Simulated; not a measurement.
According to HSE06 (plane waves, PAW), CsPbI3 in the cubic perovskite structure (Pm-3m) relaxes to a = 6.364 Å. Cs has 12 nearest neighbours from 4.50 Å (cuboctahedral); Pb has 6 nearest neighbours from 3.18 Å (octahedral).

The Kohn–Sham gap is 1.91 eV (direct). The valence maximum lies at R and the conduction minimum at R. Gap from HSE06 with spin–orbit coupling: 0.54 eV (at the special points and the edges found without it).

An equation-of-state fit gives a bulk modulus of 15.9 GPa. Bader charges are Cs +0.90, Pb +1.00, I -0.63 e.

Measured, for comparison: a (Å) 6.289 [high temperature; as given in Mikhail O. Nestoklon, Erik Kirstein, Dmitri R. Yakovlev et al., Nano Letters (2023), arXiv:2305.10586] against 6.364. The calculation is for a static lattice.

This is a known high-temperature phase of the composition, computed here at zero pressure and temperature. The cell keeps a stress of up to 0.3 GPa. The cell was relaxed with HSE06 under the symmetry of its start; whether a distortion lowers the energy is not shown. The hybrid was solved on a coarse mesh, the path and, where they were found, the r²SCAN edge points; its band edges are the extreme levels among these. Spin–orbit coupling is left out wherever it is not named.

Potentials: the later of the program's two PAW sets.
